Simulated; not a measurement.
# AlSiH₄ (doublet): correlated methods under varied settings at a displaced geometry (v2)

What do other methods and options give for AlSiH₄ (doublet) at this geometry, and how long do they take?

Program: an electronic-structure code, Gaussian basis. Level of theory: the settings change from run to run. These are calculated values, not measurements.

15 further runs of the same task are left out: 4 that didn't finish, 11 set aside as unsound or not needed. Runs told in other sessions of the task aren't counted.

## (1) The system

The geometry is a PBE0/def2-TZVP stationary point (not a proven minimum) with its atoms shifted at random (size 0.100 Å).

6 atoms, charge 0, spin multiplicity 2.

Atoms are counted from 1 here; the program's logs count them from 0.

Bond lengths: Si1–Al2 2.470 Å, Si1–H3 1.474 Å, Si1–H4 1.535 Å, Si1–H5 1.602 Å, Al2–H6 1.590 Å. Angles: Al2–Si1–H3 115.7°, Al2–Si1–H4 112.6°, Al2–Si1–H5 101.5°, H3–Si1–H4 112.3°, H3–Si1–H5 107.8°, H4–Si1–H5 105.9°, Si1–Al2–H6 124.2°.

## (2) CISD/cc-pVDZ

Input file in.yaml:

```yaml
crystal:
  periodic: [false, false, false]
  atoms:
    - {symbol: Si, position_ang: [0.078280, 0.050265, 1.155179]}
    - {symbol: Al, position_ang: [-0.086594, -0.091884, -1.305515]}
    - {symbol: H, position_ang: [-0.009974, 1.407341, 1.723457]}
    - {symbol: H, position_ang: [1.272038, -0.737209, 1.712421]}
    - {symbol: H, position_ang: [-1.228828, -0.756342, 1.609538]}
    - {symbol: H, position_ang: [0.103606, 1.145257, -2.286281]}
basis:
  gaussian: {orbitals: cc-pVDZ, point_charges: [{charge: 0.50, position_ang: [5.678, 0.081, 0.220]}]}
magnetization: {spin_polarized: false, initial_magnetization: 1}
correlation: {active_space: {ras: {orbitals: [5, 1, 40], electrons: 11, max_holes: 2, max_particles: 2}, fixed_orbitals: true}}
accuracy: high
```

Started as:

```
> dft run in.yaml --threads 1 --pin off --events-out ev --progress --plain --max-ram 2393MiB
```

The log of the run:

```text
Functional definition: HF
  name "HF"
  cite "Fock, Z. Phys. 61, 126 (1930) doi:10.1007/BF01340294"
  parent pbe
  exchange = exact_x
  correlation = 0
1269 factors; integrals over basis functions are off by at most 3.5e-9 eV
mean field evaluation 1: about -14505.7659 eV, gradient 1.0e1 eV
mean field evaluation 2: about -14505.7721 eV, gradient 1.0e1 eV
mean field evaluation 4: about -14506.9099 eV, gradient 6.8e-1 eV
mean field evaluation 8: about -14506.9173 eV, gradient 1.5e-3 eV
mean field evaluation 16: about -14506.1060 eV, gradient 3.2e0 eV
mean field -14506.91726412 eV, -533.1193763147 hartree, gradient 5.7e-8 eV, S^2 0.750000; 2 other end points of the search recorded, 0 dependent functions left out
reference -14506.91726412 eV, -533.1193763147 hartree; 16, 15 occupied and 40, 41 virtual orbitals, 1269 factors
state -14511.84059076 eV, -533.3003052315 hartree
Total energy: -14511.84059076 eV, -533.3003052315 hartree
```

It took 3.8 s on 1 thread of INTEL XEON PLATINUM 8581C at 2.30GHz, shared host.

From the report: 105,046 determinants.

## (3) CCSD(T) on UHF/def2-SVP

Input file in.yaml:

```yaml
crystal:
  periodic: [false, false, false]
  atoms:
    - {symbol: Si, position_ang: [0.078280, 0.050265, 1.155179]}
    - {symbol: Al, position_ang: [-0.086594, -0.091884, -1.305515]}
    - {symbol: H, position_ang: [-0.009974, 1.407341, 1.723457]}
    - {symbol: H, position_ang: [1.272038, -0.737209, 1.712421]}
    - {symbol: H, position_ang: [-1.228828, -0.756342, 1.609538]}
    - {symbol: H, position_ang: [0.103606, 1.145257, -2.286281]}
basis:
  gaussian: {orbitals: def2-SVP}
magnetization: {spin_polarized: true, initial_magnetization: 1}
correlation: {method: ccsd_t, electrons: outside_noble_gas}
```

Launched as before.

The log of the run (excerpt; [...] marks lines left out):

```text
Functional definition: HF
  name "HF"
  cite "Fock, Z. Phys. 61, 126 (1930) doi:10.1007/BF01340294"
  parent pbe
[...]
535 factors; integrals over basis functions are off by at most 1.1e-3 eV
[...]
mean field -14502.34768349 eV, -532.9514473238 hartree, gradient 1.4e-6 eV, S^2 0.755128; 3 other end points of the search recorded, 0 dependent functions left out
determinant -14502.34768349 eV, -532.9514473238 hartree, with singles and doubles -14507.56748011 eV, -533.1432713116 hartree
determinant -14500.80837792 eV, -532.8948788878 hartree, with singles and doubles -14506.15754588 eV, -533.0914571843 hartree
10 core orbitals not correlated: weight in the atoms' cores, before any rotation towards them, 1.000 or more for the frozen orbitals, at most 0.000 for the correlated occupied ones
reference -14502.34768349 eV, -532.9514473238 hartree; 6, 5 occupied and 40, 41 virtual orbitals, 535 factors
second order -4.13238426 eV of doubles, -0.00000000 eV of singles
cycle   1  -5.21989336 eV  change   -9.7e-5 eV  update   5.5e-4
[...]
cycle   8  -5.22002288 eV  change    9.8e-6 eV  update   5.5e-6
perturbative correction -0.12536262 eV, -0.0046069912 hartree
Total energy: -14507.69306898 eV, -533.1478866175 hartree
```

Wall time 1.9 s (1 thread of INTEL XEON PLATINUM 8581C at 2.30GHz, shared host).

From the report: ⟨S²⟩ of the determinant 0.755 (pure doublet: 0.75); correlation -5.3454 eV; T1 0.015; largest double amplitude 0.04.

## (4) CASSCF(1,2)/STO-3G

Edit in.yaml of step 3 so:

```diff
@@ -10,4 +10,5 @@
 basis:
-  gaussian: {orbitals: def2-SVP}
-magnetization: {spin_polarized: true, initial_magnetization: 1}
-correlation: {method: ccsd_t, electrons: outside_noble_gas}
+  gaussian: {orbitals: STO-3G, point_charges: [{charge: -1.00, position_ang: [4.055, 0.851, -0.248]}]}
+magnetization: {spin_polarized: false, initial_magnetization: 1}
+correlation: {active_space: {window: {electrons: 1, orbitals: 2}}}
+accuracy: high
```

Launched as before.

The log of the run:

```text
Functional definition: HF
  name "HF"
  cite "Fock, Z. Phys. 61, 126 (1930) doi:10.1007/BF01340294"
  parent pbe
  exchange = exact_x
  correlation = 0
384 factors; integrals over basis functions are off by at most 2.8e-9 eV
mean field evaluation 1: about -14334.9633 eV, gradient 1.1e1 eV
mean field evaluation 2: about -14334.9741 eV, gradient 1.1e1 eV
mean field evaluation 4: about -14336.2285 eV, gradient 1.1e0 eV
mean field evaluation 8: about -14336.2590 eV, gradient 2.7e-5 eV
mean field -14336.25900541 eV, -526.8478009834 hartree, gradient 6.3e-8 eV, S^2 0.750000; 0 other end points of the search recorded, 0 dependent functions left out
reference -14336.25900541 eV, -526.8478009834 hartree; 16, 15 occupied and 6, 7 virtual orbitals, 384 factors
state -14336.25900541 eV, -526.8478009834 hartree
Total energy: -14336.25900541 eV, -526.8478009834 hartree
```

It took 0.21 s on 1 thread of INTEL XEON PLATINUM 8581C at 2.30GHz, shared host.

From the report: 2 determinants; active occupations 1.00, 0.00. With so small a space the active step adds no correlation: the energy is the mean field's.

## (5) NEVPT2(1,5)/STO-3G

Edit in.yaml of step 4 so:

```diff
@@ -10,5 +10,4 @@
 basis:
-  gaussian: {orbitals: STO-3G, point_charges: [{charge: -1.00, position_ang: [4.055, 0.851, -0.248]}]}
+  gaussian: {orbitals: STO-3G}
 magnetization: {spin_polarized: false, initial_magnetization: 1}
-correlation: {active_space: {window: {electrons: 1, orbitals: 2}}}
-accuracy: high
+correlation: {method: sc_nevpt2, electrons: outside_noble_gas, active_space: {window: {electrons: 1, orbitals: 5}}}
```

Launched as before.

The log of the run:

```text
Functional definition: HF
  name "HF"
  cite "Fock, Z. Phys. 61, 126 (1930) doi:10.1007/BF01340294"
  parent pbe
  exchange = exact_x
  correlation = 0
238 factors; integrals over basis functions are off by at most 3.6e-5 eV
mean field evaluation 1: about -14334.7675 eV, gradient 1.1e1 eV
mean field evaluation 2: about -14334.7830 eV, gradient 1.1e1 eV
mean field evaluation 4: about -14336.0301 eV, gradient 1.1e0 eV
mean field evaluation 8: about -14336.0614 eV, gradient 1.5e-6 eV
mean field -14336.06141668 eV, -526.8405397314 hartree, gradient 1.8e-6 eV, S^2 0.750000; 0 other end points of the search recorded, 0 dependent functions left out
reference -14336.06141668 eV, -526.8405397314 hartree; 16, 15 occupied and 6, 7 virtual orbitals, 238 factors
state -14336.06141668 eV, -526.8405397314 hartree
state -14336.06141668 eV, -526.8405397314 hartree; corrected -14337.65108850 eV, -526.8989590934 hartree
WARN: 4 active orbitals are nearly empty or full. The corrections depend on them more than the energy does, and are more stable in an active space without them
Total energy: -14337.65108850 eV, -526.8989590934 hartree
```

It took 0.18 s on 1 thread of INTEL XEON PLATINUM 8581C at 2.30GHz, shared host.

From the report: 5 determinants; active occupations 1.00, 0.00, 0.00, 0.00, 0.00. The report marks this result as in doubt.

## (6) BCCD(T)/cc-pVDZ

Edit in.yaml of step 5 so:

```diff
@@ -10,4 +10,7 @@
 basis:
-  gaussian: {orbitals: STO-3G}
+  gaussian: {orbitals: cc-pVDZ}
 magnetization: {spin_polarized: false, initial_magnetization: 1}
-correlation: {method: sc_nevpt2, electrons: outside_noble_gas, active_space: {window: {electrons: 1, orbitals: 5}}}
+hamiltonian: {xc: {name: B3LYP}}
+correlation: {method: bccd_t, electrons: outside_noble_gas}
+scf: {omitted_lower_state_checks: [cluster_reference]}
+output: {forces: true}
```

The command is unchanged.

The log of the run (excerpt; [...] marks lines left out):

```text
Functional definition: B3LYP
  name "B3LYP"
  cite "Stephens, Devlin, Chabalowski & Frisch, J. Phys. Chem. 98, 11623 (1994) doi:10.1021/j100096a001"
  cite "Becke, Phys. Rev. A 38, 3098 (1988) doi:10.1103/PhysRevA.38.3098"
  cite "Lee, Yang & Parr, Phys. Rev. B 37, 785 (1988) doi:10.1103/PhysRevB.37.785"
  cite "Vosko, Wilk & Nusair, Can. J. Phys. 58, 1200 (1980) doi:10.1139/p80-159"
[...]
535 factors; integrals over basis functions are off by at most 1.1e-3 eV
[...]
mean field -14538.90603543 eV, -534.2949419774 hartree, gradient 3.9e-6 eV, S^2 0.750000; 2 other end points of the search recorded, 0 dependent functions left out
10 core orbitals not correlated: weight in the atoms' cores, before any rotation towards them, 1.000 or more for the frozen orbitals, at most 0.000 for the correlated occupied ones
reference -14506.56638610 eV, -533.1064817854 hartree; 6, 5 occupied and 40, 41 virtual orbitals, 535 factors
second order -4.43585477 eV of doubles, -0.21768731 eV of singles
cycle   1  -5.37456007 eV  change   -7.2e-1 eV  update   6.5e-2
[...]
cycle  16  -5.64191731 eV  change   -7.5e-8 eV  update   3.4e-7
perturbative correction -0.13488144 eV, -0.0049568015 hartree
[...]
Total energy: -14512.34318485 eV, -533.3187752237 hartree
Atom 0 at     0.078280     0.050265     1.155179 Å, force    -0.880189    -1.480084     0.425643 eV/Å
Atom 1 at    -0.086594    -0.091884    -1.305515 Å, force     0.077868    -0.227214    -0.174535 eV/Å
Atom 2 at    -0.009974     1.407341     1.723457 Å, force     0.088368     0.331039     0.278386 eV/Å
Atom 3 at     1.272038    -0.737209     1.712421 Å, force    -0.446683     0.428758    -0.190176 eV/Å
Atom 4 at    -1.228828    -0.756342     1.609538 Å, force     1.147919     0.747103    -0.239341 eV/Å
Atom 5 at     0.103606     1.145257    -2.286281 Å, force     0.012718     0.200397    -0.099977 eV/Å
Dipole moment:     0.033207     0.002378    -0.088978 e Å
Checks for a lower state left out: cluster_reference
```

Run time: 8 s. Hardware: 1 thread of INTEL XEON PLATINUM 8581C at 2.30GHz, shared host; peak memory 0.28 GiB.

From the report: correlation -5.7768 eV; largest double amplitude 0.04.

## (7) CASSCF(9,6)/6-31G

Edit in.yaml of step 6 so:

```diff
@@ -10,7 +10,5 @@
 basis:
-  gaussian: {orbitals: cc-pVDZ}
+  gaussian: {orbitals: 6-31G}
 magnetization: {spin_polarized: false, initial_magnetization: 1}
-hamiltonian: {xc: {name: B3LYP}}
-correlation: {method: bccd_t, electrons: outside_noble_gas}
-scf: {omitted_lower_state_checks: [cluster_reference]}
-output: {forces: true}
+hamiltonian: {pseudopotentials: {relativity: scalar}}
+correlation: {active_space: {window: {electrons: 9, orbitals: 6}}}
```

Launched as before.

The log of the run:

```text
Functional definition: HF
  name "HF"
  cite "Fock, Z. Phys. 61, 126 (1930) doi:10.1007/BF01340294"
  parent pbe
  exchange = exact_x
  correlation = 0
409 factors; integrals over basis functions are off by at most 1.9e-4 eV
mean field evaluation 1: about -14529.3302 eV, gradient 8.4e0 eV
mean field evaluation 2: about -14529.3343 eV, gradient 8.4e0 eV
mean field evaluation 4: about -14530.1505 eV, gradient 4.0e-1 eV
mean field evaluation 8: about -14530.1533 eV, gradient 2.2e-4 eV
mean field evaluation 16: about -14530.1528 eV, gradient 1.9e-1 eV
mean field -14530.15333477 eV, -533.9732861612 hartree, gradient 2.8e-6 eV, S^2 0.750000; 2 other end points of the search recorded, 0 dependent functions left out
reference -14530.15333477 eV, -533.9732861612 hartree; 16, 15 occupied and 18, 19 virtual orbitals, 409 factors
state -14530.62944026 eV, -533.9907827153 hartree
Total energy: -14530.62944026 eV, -533.9907827153 hartree
Relativity: scalar
```

Run time: 1.2 s. Hardware: 1 thread of INTEL XEON PLATINUM 8581C at 2.30GHz, shared host.

From the report: 90 determinants; active occupations 2.00, 2.00, 2.00, 1.97, 1.00, 0.03.

## (8) CCSD(T)/cc-pVDZ

Edit in.yaml of step 7 so:

```diff
@@ -10,5 +10,5 @@
 basis:
-  gaussian: {orbitals: 6-31G}
-magnetization: {spin_polarized: false, initial_magnetization: 1}
-hamiltonian: {pseudopotentials: {relativity: scalar}}
-correlation: {active_space: {window: {electrons: 9, orbitals: 6}}}
+  gaussian: {orbitals: cc-pVDZ}
+magnetization: {spin_polarized: true, initial_magnetization: 1}
+hamiltonian: {xc: {name: B3LYP}}
+correlation: {method: ccsd_t, electrons: valence}
```

Same command.

The log of the run (excerpt; [...] marks lines left out):

```text
Functional definition: B3LYP
  name "B3LYP"
  cite "Stephens, Devlin, Chabalowski & Frisch, J. Phys. Chem. 98, 11623 (1994) doi:10.1021/j100096a001"
  cite "Becke, Phys. Rev. A 38, 3098 (1988) doi:10.1103/PhysRevA.38.3098"
  cite "Lee, Yang & Parr, Phys. Rev. B 37, 785 (1988) doi:10.1103/PhysRevB.37.785"
  cite "Vosko, Wilk & Nusair, Can. J. Phys. 58, 1200 (1980) doi:10.1139/p80-159"
[...]
535 factors; integrals over basis functions are off by at most 1.1e-3 eV
[...]
mean field -14538.91891706 eV, -534.2954153689 hartree, gradient 2.1e-6 eV, S^2 0.752105; 2 other end points of the search recorded, 0 dependent functions left out
10 core orbitals not correlated: weight in the atoms' cores, before any rotation towards them, 1.000 or more for the frozen orbitals, at most 0.000 for the correlated occupied ones
reference -14506.60262297 eV, -533.1078134657 hartree; 6, 5 occupied and 40, 41 virtual orbitals, 535 factors
second order -4.42398296 eV of doubles, -0.19437533 eV of singles
cycle   1  -5.33439705 eV  change   -7.2e-1 eV  update   6.5e-2
[...]
cycle  12  -5.60199238 eV  change    1.5e-6 eV  update   7.2e-6
perturbative correction -0.14018078 eV, -0.0051515485 hartree
Total energy: -14512.34479612 eV, -533.3188344369 hartree
```

Run time: 2.5 s. Hardware: 1 thread of INTEL XEON PLATINUM 8581C at 2.30GHz, shared host.

From the report: ⟨S²⟩ of the determinant 0.752 (pure doublet: 0.75); correlation -5.7422 eV; T1 0.017; largest double amplitude 0.04. The orbitals are Kohn-Sham ones, so correlation energy and T1 don't compare with those on Hartree-Fock orbitals.

## (9) BCCD(T) on UHF/6-31G

Edit in.yaml of step 8 so:

```diff
@@ -10,5 +10,5 @@
 basis:
-  gaussian: {orbitals: cc-pVDZ}
+  gaussian: {orbitals: 6-31G}
 magnetization: {spin_polarized: true, initial_magnetization: 1}
-hamiltonian: {xc: {name: B3LYP}}
-correlation: {method: ccsd_t, electrons: valence}
+correlation: {method: bccd_t, electrons: outside_noble_gas}
+output: {forces: true}
```

Launched as before.

The log of the run (excerpt; [...] marks lines left out):

```text
Functional definition: HF
  name "HF"
  cite "Fock, Z. Phys. 61, 126 (1930) doi:10.1007/BF01340294"
  parent pbe
[...]
406 factors; integrals over basis functions are off by at most 2.0e-4 eV
[...]
mean field -14504.55902388 eV, -533.0327125843 hartree, gradient 1.5e-6 eV, S^2 0.752304; 3 other end points of the search recorded, 0 dependent functions left out
determinant -14504.55902388 eV, -533.0327125843 hartree, with singles and doubles -14507.65945640 eV, -533.1466513779 hartree
determinant -14503.05017486 eV, -532.9772634056 hartree, with singles and doubles -14506.31574049 eV, -533.0972707290 hartree
10 core orbitals not correlated: weight in the atoms' cores, before any rotation towards them, 1.000 or more for the frozen orbitals, at most 0.000 for the correlated occupied ones
reference -14504.55902388 eV, -533.0327125843 hartree; 6, 5 occupied and 18, 19 virtual orbitals, 406 factors
second order -2.23690193 eV of doubles, -0.00000000 eV of singles
cycle   1  -3.09982873 eV  change    6.0e-4 eV  update   2.6e-3
[...]
cycle  12  -3.09916855 eV  change   -2.9e-7 eV  update   3.2e-7
perturbative correction -0.05133958 eV, -0.0018866948 hartree
[...]
Total energy: -14507.70953201 eV, -533.1484916227 hartree
Atom 0 at     0.078280     0.050265     1.155179 Å, force    -0.809628    -1.437156     0.166530 eV/Å
Atom 1 at    -0.086594    -0.091884    -1.305515 Å, force     0.008994    -0.593786    -0.095222 eV/Å
Atom 2 at    -0.009974     1.407341     1.723457 Å, force     0.055191     0.732347     0.439948 eV/Å
Atom 3 at     1.272038    -0.737209     1.712421 Å, force    -0.113291     0.203284    -0.021405 eV/Å
Atom 4 at    -1.228828    -0.756342     1.609538 Å, force     0.788145     0.524810    -0.091832 eV/Å
Atom 5 at     0.103606     1.145257    -2.286281 Å, force     0.070589     0.570500    -0.398019 eV/Å
Dipole moment:     0.036777     0.006045    -0.112267 e Å
```

Run time: 1.4 s. Hardware: 1 thread of INTEL XEON PLATINUM 8581C at 2.30GHz, shared host.

From the report: ⟨S²⟩ of the determinant 0.752 (pure doublet: 0.75); correlation -3.1505 eV; largest double amplitude 0.04.

## (10) MP2 on ROHF/cc-pVDZ

Edit in.yaml of step 9 so:

```diff
@@ -10,5 +10,4 @@
 basis:
-  gaussian: {orbitals: 6-31G}
-magnetization: {spin_polarized: true, initial_magnetization: 1}
-correlation: {method: bccd_t, electrons: outside_noble_gas}
-output: {forces: true}
+  gaussian: {orbitals: cc-pVDZ}
+magnetization: {spin_polarized: false, initial_magnetization: 1}
+correlation: {method: mp2, electrons: outside_noble_gas}
```

The command is unchanged.

The log of the run:

```text
Functional definition: HF
  name "HF"
  cite "Fock, Z. Phys. 61, 126 (1930) doi:10.1007/BF01340294"
  parent pbe
  exchange = exact_x
  correlation = 0
535 factors; integrals over basis functions are off by at most 1.1e-3 eV
mean field evaluation 1: about -14505.8070 eV, gradient 1.0e1 eV
mean field evaluation 2: about -14505.8092 eV, gradient 1.0e1 eV
mean field evaluation 4: about -14506.9440 eV, gradient 6.6e-1 eV
mean field evaluation 8: about -14506.9512 eV, gradient 8.6e-4 eV
mean field evaluation 16: about -14506.9451 eV, gradient 6.2e-1 eV
mean field -14506.95119192 eV, -533.1206231384 hartree, gradient 3.7e-6 eV, S^2 0.750000; 2 other end points of the search recorded, 0 dependent functions left out
mean field evaluation 32: about -14506.8463 eV, gradient 1.5e0 eV
10 core orbitals not correlated: weight in the atoms' cores, before any rotation towards them, 1.000 or more for the frozen orbitals, at most 0.000 for the correlated occupied ones
reference -14506.95119192 eV, -533.1206231384 hartree; 6, 5 occupied and 40, 41 virtual orbitals, 535 factors
second order -4.19474582 eV of doubles, -0.01879747 eV of singles
Total energy: -14511.16473521 eV, -533.2754679984 hartree
```

It took 0.63 s on 1 thread of INTEL XEON PLATINUM 8581C at 2.30GHz, shared host.

## (11) All runs side by side

Where basis and cores are those of an earlier UCCSDT(Q)/cc-pVDZ run (-14512.4739 eV), and the records show the same count of frozen orbitals and kind of state, the miss against it is given; a blank cell means that this couldn't be shown. † marks a result that the program doubts.

| level | correlated | functions | energy (eV) | from UCCSDT(Q) (meV) | time |
| --- | --- | --- | --- | --- | --- |
| CISD/cc-pVDZ (beside a point charge) | outside noble gas | 56 | -14511.8406 |  | 3.8 s |
| CCSD(T) on UHF/def2-SVP | outside noble gas | 56 | -14507.6931 |  | 1.9 s |
| CASSCF(1,2)/STO-3G (beside a point charge) |  | 22 | -14336.2590 |  | 0.21 s |
| NEVPT2(1,5)/STO-3G † | outside noble gas | 22 | -14337.6511 |  | 0.18 s |
| BCCD(T)/cc-pVDZ (on B3LYP orbitals) | outside noble gas | 56 | -14512.3432 | 130.7 | 8 s |
| CASSCF(9,6)/6-31G (relativity set) |  | 34 | -14530.6294 |  | 1.2 s |
| CCSD(T)/cc-pVDZ (on B3LYP orbitals) | valence | 56 | -14512.3448 | 129.1 | 2.5 s |
| BCCD(T) on UHF/6-31G | outside noble gas | 34 | -14507.7095 |  | 1.4 s |
| MP2 on ROHF/cc-pVDZ | outside noble gas | 56 | -14511.1647 | 1309.1 | 0.63 s |

## (12) What came out

| quantity | value |
| --- | --- |
| runs | 9 |
| quickest | NEVPT2(1,5)/STO-3G †, 0.18 s |
| slowest | BCCD(T)/cc-pVDZ (on B3LYP orbitals), 8 s |

In words: Total energies in different bases, with other cores or another treatment of relativity can't be set against each other. BCCD(T)/cc-pVDZ (on B3LYP orbitals) took 45 times as long as NEVPT2(1,5)/STO-3G †; the jobs differ in more than the method. Among the correlated runs with a miss given, it spans +129 to +1309 meV. Cores frozen from Kohn-Sham orbitals shift the total energy.

Hardware for the timed runs behind this: one thread of Intel Xeon Platinum 8581C. The machines were shared, and the program was a development build.
